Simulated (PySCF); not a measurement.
Cubic BN: MP2 at its full settings (correlation-consistent Gaussian bases up to QZ, extrapolated in basis and k mesh, GTH-HF pseudopotentials) and at cheaper ones (minimal bases, with GTH-PADE pseudopotentials for GTH-SZV and all electrons for STO-3G), in a cell of 2 atoms.

| level and setting | lattice parameter a (Å) | bulk modulus (GPa) |
|---|---|---|
| MP2 (PySCF) | 3.606 | 392 |
| MP2/GTH-SZV (2×2×2 k mesh) (PySCF) | [?] | [?] |
| MP2/STO-3G (2×2×2 k mesh) (PySCF) | 3.697 | 409 |

**Question.** Fill in the missing entries.

**Answer.** 
- MP2/GTH-SZV (2×2×2 k mesh) (PySCF), lattice parameter a (Å): 3.752
- MP2/GTH-SZV (2×2×2 k mesh) (PySCF), bulk modulus (GPa): 311

Largest shifts from the full settings: lattice constant a +4.05 % (MP2/GTH-SZV (2×2×2 k mesh)), against a difference of +0.36 % of the full result from the reference 3.593 Å (measured, corrected for zero-point motion; as tabulated in Goldzak et al. (2022), arXiv:2208.04865); bulk modulus -21 % (MP2/GTH-SZV (2×2×2 k mesh)), against a difference of -4.4 % of the full result from the reference 410 GPa (measured, 0 K value with the zero-point phonon effect removed, sources range from 388 to 410; as tabulated in Mejia-Rodriguez and Trickey (2018), arXiv:1807.09216).

Run with cheap settings on purpose, which may leave them unconverged: MP2/GTH-SZV (2×2×2 k mesh), MP2/STO-3G (2×2×2 k mesh).
